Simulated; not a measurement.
According to the unnamed program at the PBEsol level (PAW), AlRu in the CsCl type structure (Pm-3m) relaxes to a = 2.976 Å. Its formation energy from the elements is -60 kJ/mol-atom, with no fitted shifts.

Electronic character: metallic (no gap). Gap from PBEsol with spin–orbit coupling: none (metallic).

The bulk modulus is 219 GPa. The relaxed-ion elastic constants in GPa are C11 = 340, C12 = 159, C44 = 136. The elastic constants imply a Debye temperature near 531 K. The highest mode at Γ lies at 321 cm⁻¹.

Measured, for comparison: ΔH_f (eV/atom) -0.64 [room temperature; 298 K; as given in Amanda Wang, Ryan Kingsbury, Matthew McDermott et al., Scientific Reports (2021), doi:10.1038/s41598-021-94550-5] against -0.62. The calculation is for a static lattice.

The cell was relaxed with PBEsol under the symmetry of its start; of distortions, only those at the zone centre were tested. The run is not spin-polarised. As this level gives no gap, shear constants depend on the k-mesh and smearing (Fermi–Dirac, 0.1 eV here). As this level gives no gap, phonon frequencies hold no LO–TO term and depend on the k-mesh and smearing (Fermi–Dirac, 0.1 eV here). The references are the lowest solids computed at this level, not always the standard phases. Spin–orbit coupling is left out wherever it is not named.

Potentials: the later of the program's two PAW sets.
